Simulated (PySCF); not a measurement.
# CH2O (SMILES [CH2][O]): levels of theory compared

We compute a comparison of 6 runs (UHF/STO-3G, U-wB97M-V/cc-pVTZ, U-wB97X/cc-pVTZ, UB2PLYP/cc-pVTZ, UCAM-B3LYP/cc-pVTZ, USCS-MP2/cc-pVTZ) of CH2O. Input form: a Python script.

Program for the calculation: PySCF 2.14.0.

3 further runs of the same task are left out: 1 that didn't finish, 2 set aside as unsound or not needed. Runs told in other sessions of the task aren't counted.

**Experimental background.**

Formaldehyde is a planar molecule in its electronic ground state, X̃ ¹A₁. The ground-state rotational constants from earlier work, based on microwave frequencies and combination differences, are A″ = 281970.572 ± 0.024 MHz, B″ = 38836.0455 ± 0.0013 MHz and C″ = 34002.2034 ± 0.0012 MHz, as quoted in [1]. A fit to the Doppler-limited ultraviolet 2₀¹4₀³ band of the vapour at 293 K and 50 Pa gives 281970.85 ± 0.27, 38836.53 ± 0.27 and 34002.67 ± 0.16 MHz [1]. The two sets differ by less than 0.5 MHz, though for C″ this is about three times the fit uncertainty; the earlier set is the more precise. All these constants include zero-point motion. Those of the equilibrium structure are higher, by roughly 1 % for A and less for B and C.

The near-ultraviolet absorption leads to the Ã ¹A₂ state, which is pyramidal at equilibrium. Laser absorption at 293 K places the origin of the 2₀¹4₀³ band at 30340.08 cm⁻¹ and that of the 2₀²4₀¹ band at 919120592 ± 48 MHz, where the uncertainty is that of the fit only and the absolute accuracy is about 600 MHz [1]. Both upper levels carry quanta of C=O stretching and out-of-plane bending, so neither origin is a vertical or a 0–0 excitation energy. The upper-state constants A′, B′ and C′ are 246402.8 ± 4.0, 33158.0 ± 1.9 and 30268.8 ± 2.3 MHz for the level 2¹4³, and 259111.6 ± 4.3, 32952.3 ± 3.3 and 29764.4 ± 3.9 MHz for 2²4¹ [1]. Data at the high-wavenumber end were excluded from the 2₀¹4₀³ fit because line positions there were strongly perturbed [1].

Dual-comb spectroscopy of the vapour, at a resolution of 50 GHz, identified individual rovibronic transitions at 873.8, 874.6 and 875.4 THz (each ± 0.1 THz) in the 4₀³ band, and at 884.5 ± 0.2, 885.3 ± 0.2 and 886.2 ± 0.1 THz in the 2₀¹4₀¹ band [2]. These are not band maxima.

Photoionization of the gas, made by pyrolysis of paraformaldehyde, gives an appearance energy of 10.88 ± 0.04 eV for H₂CO⁺, from a linear extrapolation at threshold [3]. The source finds it in excellent agreement with the literature ionization energy [3].

The vibrational frequencies come from molecules in cold solids. In an argon matrix at 11 K, formaldehyde from irradiated methanol ice has its C=O stretch at 1742.1 cm⁻¹ and its CH₂ scissoring mode at 1499.1 cm⁻¹ [5]. Formaldehyde ice at 15 K absorbs near 1727 cm⁻¹ and at 1499 and 1253 cm⁻¹ [4]; the last band is probably the CH₂ rock. Formaldehyde formed from OCS and hydrogen atoms on amorphous water ice at 10 K has bands at 1720 and 1500 cm⁻¹ [6]. The C=O stretch is thus 15 to 22 cm⁻¹ lower in the ices than in argon, presumably through stronger intermolecular interactions, while the scissoring mode hardly moves. For the C=O stretch, the argon value is the closest of these to the free molecule. Harmonic frequencies for both modes lie higher than the observed fundamentals, by roughly 30 cm⁻¹, because of anharmonicity.

Sources

[1] "Spectroscopy of formaldehyde in the 30140-30790cm^-1 range" (2008, arXiv:0804.0207)
[2] "Broadband near-ultraviolet dual comb spectroscopy" (2023, arXiv:2312.07038)
[3] "Experimental Characterization of the Isomer-Selective Generation of the Astrochemically Relevant Hydroxymethylene Radical Cation (HCOH•+/DCOH•+)" (2024, doi:10.1021/acs.jpclett.4c02374)
[4] "H-atom addition and abstraction reactions in mixed CO, H2CO and CH3OH ices: an extended view on complex organic molecule formation" (2016, arXiv:1606.01049)
[5] "VIZSLA -- Versatile Ice Zigzag Sublimation Setup for Laboratory Astrochemistry" (2021, arXiv:2107.00445)
[6] "Successive H-atom addition to solid OCS on compact amorphous solid water" (2021, arXiv:2109.02296)

This is context; the session makes no direct comparison.

## 1. Starting point

CH2O has 4 atoms, charge 0, and is taken as a triplet. SMILES: `[CH2][O]`. The C1–H3 distance was set to 2.427 Å, away from the relaxed value. At this shape a bond of the SMILES string is far longer than usual.

Bond lengths: C1–O2 1.274 Å, C1–H4 1.103 Å. Angles: O2–C1–H4 116.8°.

## 2. A single-point energy at UHF/STO-3G (run 1)

job.py

```python
from pyscf import gto

mol = gto.M(
    atom='''
C      2.381382    -1.083110    -0.287155
O      4.115357     0.251944     0.717593
H     -1.798981     0.788356    -0.510736
H      2.142747    -3.019550     0.446153
''',
    unit='bohr',
    spin=2,
    basis='sto-3g',
    charge=0,
    max_memory=1860,
    verbose=3,
)

myscf = mol.UHF()
myscf.conv_tol = 1e-10
myscf.kernel()
if not myscf.converged:
    myscf = myscf.newton().run(myscf.mo_coeff, myscf.mo_occ)

energy = myscf.e_tot
print(f'total energy: {energy:.8f} hartree')
```

Launch:

```
$ OMP_NUM_THREADS=1 python job.py
```

Output:

```text
WARN: HOMO -0.0229346476224161 >= LUMO -0.133507671411153

converged SCF energy = -112.180209582109  <S^2> = 2.0206639  2S+1 = 3.0137445
total energy: -112.18020958 hartree
```

Run time: 0.93 s. Hardware: 1 thread of Arm Neoverse V1, shared host; peak memory 0.1 GiB.

## 3. A single-point energy at U-wB97M-V/cc-pVTZ (run 2)

calc.py

```python
from pyscf import gto, dft

molecule = gto.Mole()
molecule.atom = [
    ('C', (1.260173, -0.573157, -0.151956)),
    ('O', (2.177753, 0.133323, 0.379734)),
    ('H', (-0.951980, 0.417180, -0.270270)),
    ('H', (1.133893, -1.597877, 0.236094)),
]
molecule.spin = 2
molecule.max_memory = 1860
molecule.basis = 'cc-pvtz'
molecule.verbose = 4
molecule.build()

mf = dft.UKS(molecule)
mf.xc = 'wb97m-v'
mf.nlcgrids.level = 1
mf.grids.level = 5
mf.conv_tol = 1e-10
mf.kernel()
if not mf.converged:
    mf = mf.newton().run(mf.mo_coeff, mf.mo_occ)

e_final = mf.e_tot
print('E(%s) = %.9f' % ('WB97M-V', e_final))
```

Launch:

```
$ OMP_NUM_THREADS=1 python calc.py
```

Output:

```text
PySCF version 2.14.0

[INPUT] num. atoms = 4
[INPUT] num. electrons = 16
[INPUT] charge = 0
[INPUT] spin (= nelec alpha-beta = 2S) = 2
[INPUT] symmetry False subgroup None
[INPUT] Mole.unit = angstrom
[INPUT] Symbol           X                Y                Z      unit          X                Y                Z       unit  Magmom
[INPUT]  1 C      1.260173000000  -0.573157000000  -0.151956000000 AA    2.381381839572  -1.083109756377  -0.287155222984 Bohr   0.0
[INPUT]  2 O      2.177753000000   0.133323000000   0.379734000000 AA    4.115356736950   0.251943956105   0.717593260186 Bohr   0.0
[INPUT]  3 H     -0.951980000000   0.417180000000  -0.270270000000 AA   -1.798981476063   0.788355944646  -0.510736279686 Bohr   0.0
[INPUT]  4 H      1.133893000000  -1.597877000000   0.236094000000 AA    2.142747224561  -3.019549910742   0.446152999653 Bohr   0.0

nuclear repulsion = 27.7082443683839
number of shells = 30
number of NR pGTOs = 116
number of NR cGTOs = 88
basis = cc-pvtz
ecp = {}

[... 44 lines left out ...]
WARN: HOMO -0.135296181497759 >= LUMO -0.224851495137315
[... 66 lines left out ...]
converged SCF energy = -114.329801698325  <S^2> = 2.0034471  2S+1 = 3.0022972
E(WB97M-V) = -114.329801698
```

Wall time 91 s (1 thread of Arm Neoverse V1, shared host); peak memory 0.47 GiB.

## 4. A single-point energy at U-wB97X/cc-pVTZ (run 3)

input.py

```python
from pyscf import gto, dft

system = gto.M(
    atom=[
    ('C', (1.260173, -0.573157, -0.151956)),
    ('O', (2.177753, 0.133323, 0.379734)),
    ('H', (-0.951980, 0.417180, -0.270270)),
    ('H', (1.133893, -1.597877, 0.236094)),
],
    max_memory=1860,
    spin=2,
    basis='cc-pvtz',
    verbose=3,
    charge=0,
)

mf = dft.UKS(system)
mf.xc = 'wb97x'
mf.grids.level = 5
mf.conv_tol = 1e-10
mf.kernel()
if not mf.converged:
    mf = mf.newton().run(mf.mo_coeff, mf.mo_occ)

e_final = mf.e_tot
print('E(%s) = %.9f' % ('WB97X', e_final))
```

Launch:

```
$ OMP_NUM_THREADS=1 python input.py
```

Output:

```text
WARN: HOMO -0.141312322327718 >= LUMO -0.231963348180292

converged SCF energy = -114.339841305636  <S^2> = 2.0050557  2S+1 = 3.0033686
E(WB97X) = -114.339841306
```

Wall time 32 s (1 thread of Arm Neoverse V1, shared host); peak memory 0.42 GiB.

Runs 4 to 5 aren't shown in full; the table further down has their settings and results.

## 5. A single-point energy at USCS-MP2/cc-pVTZ (run 6)

job.py

```python
from pyscf import gto, mp

molecule = gto.Mole()
molecule.atom = '''
C      2.381382    -1.083110    -0.287155
O      4.115357     0.251944     0.717593
H     -1.798981     0.788356    -0.510736
H      2.142747    -3.019550     0.446153
'''
molecule.verbose = 3
molecule.basis = 'cc-pvtz'
molecule.unit = 'bohr'
molecule.max_memory = 1860
molecule.spin = 2
molecule.build()

mf = molecule.UHF()
mf.conv_tol = 1e-10
mf.kernel()
if not mf.converged:
    mf = mf.newton().run(mf.mo_coeff, mf.mo_occ)

pt = mp.MP2(mf, frozen=2).run()
e_final = mf.e_tot + 1.2 * pt.e_corr_os + pt.e_corr_ss / 3
print('E(%s) = %.9f' % ('SCS-MP2', e_final))
```

Launch:

```
$ OMP_NUM_THREADS=1 python job.py
```

Output:

```text
WARN: HOMO -0.10064019515792 >= LUMO -0.207387256930357

converged SCF energy = -113.761062590675  <S^2> = 2.0216876  2S+1 = 3.0144237
E(UMP2) = -114.142567203059  E_corr = -0.381504612384344
E(SCS-UMP2) = -114.133655770801  E_corr = -0.37259318012641
E(SCS-MP2) = -114.133655771
```

Run time: 3.9 s. Hardware: 1 thread of Arm Neoverse V1, shared host; peak memory 0.18 GiB.

## 6. The series

```csv
run,level,integration grid,nlc grid,energy (Eh),dipole moment (D) of the reference,HOMO energy (eV),LUMO energy (eV),wall time
1,UHF/STO-3G,–,–,-112.180210,1.35,-8.62,5.74,0.93 s
2,U-wB97M-V/cc-pVTZ,5,1,-114.329802,1.82,-9.00,-1.12,91 s
3,U-wB97X/cc-pVTZ,5,–,-114.339841,1.91,-9.32,-0.78,32 s
4,UB2PLYP/cc-pVTZ,5,–,-114.298014,2.05,-8.58,-1.89,29 s
5,UCAM-B3LYP/cc-pVTZ,5,–,-114.329205,1.89,-8.37,-2.40,35 s
6,USCS-MP2/cc-pVTZ,–,–,-114.133656,2.41,-11.43,0.74,3.9 s
```

## 7. Results

| quantity | value |
| --- | --- |
| run 6: total energy | -114.13366 Eh |
| run 6: dipole moment (Hartree–Fock density) | 2.41 D |
| run 6: HOMO energy (Hartree–Fock orbitals) (highest over α and β) | -11.43 eV |
| run 6: LUMO energy (Hartree–Fock orbitals) (lowest over α and β) | 0.74 eV |
| run 6: correlation energy (2 core orbitals frozen) | -372.6 mEh |
| run 6: ⟨S²⟩ of the reference determinant | 2.022 |

**Reading.** Over runs 1, 2, 3, 4, 5 the dipole moment (its size) runs from 1.35 D (UHF/STO-3G) to 2.05 D (UB2PLYP/cc-pVTZ). The two ends differ in method and basis. A double hybrid's value is that of its SCF part. Totals of different functionals can't be ranked against each other. In run 1 the basis is minimal, so the values are rough. All runs together took 3.2 min, the longest 91 s.
